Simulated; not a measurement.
1T (CdI2-type) ZrS₂

These are PBE0+SOC (PAW) values and carry that method's errors.

Settings: plane-wave cutoff 460 eV, 9×9×4 k mesh (along the axes of the cell as run), Fermi–Dirac smearing 0.01 eV, PAW data made under PBE.

Cell (measured lattice):

```cif
data_S2Zr
_chemical_formula_sum 'Zr1 S2'
_space_group_name_H-M_alt 'P-3m1'
_space_group_IT_number 164
_space_group_name_Hall '-P 3 2"'
_cell_length_a 3.66200
_cell_length_b 3.66200
_cell_length_c 5.81300
_cell_angle_alpha 90.000
_cell_angle_beta 90.000
_cell_angle_gamma 120.000
loop_
_atom_site_label
_atom_site_type_symbol
_atom_site_symmetry_multiplicity
_atom_site_Wyckoff_symbol
_atom_site_fract_x
_atom_site_fract_y
_atom_site_fract_z
_atom_site_occupancy
Zr1 Zr 1 a 0.00000 0.00000 0.00000 1
S1 S 2 d 0.33333 0.66667 0.24693 1
```

```json
{
 "band_gap": "2.32 eV (indirect)",
 "smallest_direct_gap_on_the_k_points_sampled": "3.03 eV"
}
```

Measured, for comparison: band gap 1.7 eV (temperature not stated, not corrected to a static lattice, fundamental, indirect, our sources range from 1.68 to 1.78; as tabulated in Rybak et al. (2022), arXiv:2210.12074). Computed (rounded) less measured: band gap +0.62 eV (+0.54 eV to +0.64 eV over the range).

Note: cell and atoms aren't relaxed at this level (largest force component 0.04 eV/Å, pressure 1.2 GPa).

Static lattice: no zero-point or thermal effects.

The program is an electronic-structure code.
